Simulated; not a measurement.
LiCl (rock salt, Fm-3m), the unnamed program at the PBEsol level (PAW), all energies at zero smearing, with the estimated change up to a 700 eV cutoff added, with one set of potentials and settings (totals compare only within such a set). Cell of 2 atoms (1 Li, 1 Cl): -1267.482 eV.

| element | reference phase | E (eV/atom) |
|---|---|---|
| Li | Fm-3m, 1 atoms in the cell | -203.0014 |
| Cl | Cmce, 4 atoms in the cell | -1060.8120 |

Formation energy per atom, worked out: (-1267.482 − 1×(-203.0014) − 1×(-1060.8120))/2 = -1.834 eV/atom (-177 kJ per mol of atoms), at 0 K, without zero-point energy or fitted corrections.

Measured, for comparison: ΔH_f (eV/atom) -2.12 [room temperature; 298 K; as given in Yubo Zhang, Daniil A. Kitchaev, Julia Yang et al., npj Computational Materials (2018), doi:10.1038/s41524-018-0065-z] against -1.83. The calculation is for a static lattice.

Symmetry was held in the PBEsol relaxation. The references are the lowest solids computed at this level, not always the standard phases (solids in place of the gases).

Potentials: the later of the program's two PAW sets.
